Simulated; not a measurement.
Rock-salt CaTe, treated with PBE+SOC (plane waves, PAW).

Numerical settings: plane-wave cutoff 520 eV, 10×10×10 k mesh, Fermi–Dirac smearing 0.01 eV, PAW data made under PBE.

Energies at three volumes about the minimum:

```tsv
V (Å³/atom)	E − E_lowest (meV/atom)
32.017	1.58
32.670	0.00
33.324	1.45
```

Task: Fit a parabola by hand: where is the minimum, what lattice constant follows, and what is the bulk modulus?

Result: Slopes: (0.00 − 1.58)/(32.670 − 32.017) = -2.420 and (1.45 − 0.00)/(33.324 − 32.670) = 2.217 meV/Å³. Curvature E″ = 2 × (2.217 − (-2.420))/(33.324 − 32.017) = 7.096 meV/Å⁶. From the middle of the first interval, the slope vanishes at V0 = 32.3435 − (-2.420)/7.096 = 32.685 Å³/atom. B = V0 E″ = 32.685 × 7.096 meV/Å³ × 0.1602 GPa per meV/Å³ = 37.2 GPa. With 8 atoms in the cube, a = (8 × 32.685)^(1/3) = 6.395 Å. The full Birch–Murnaghan fit to all volumes gives V0 = 32.673 Å³/atom and B0 = 37.1 GPa.

Measured, for comparison: bulk modulus 41.8 GPa (temperature not stated, no zero-point or thermal correction; as tabulated in Roshan et al. (2021), arXiv:2110.13857); lattice constant a 6.348 Å (room temperature, no zero-point or thermal correction; as tabulated in Lucero et al. (2012), arXiv:1111.4515). Computed less measured: bulk modulus -11 % (against room or unstated temperature, where such soft solids are markedly softer).

The program is a first-principles code.
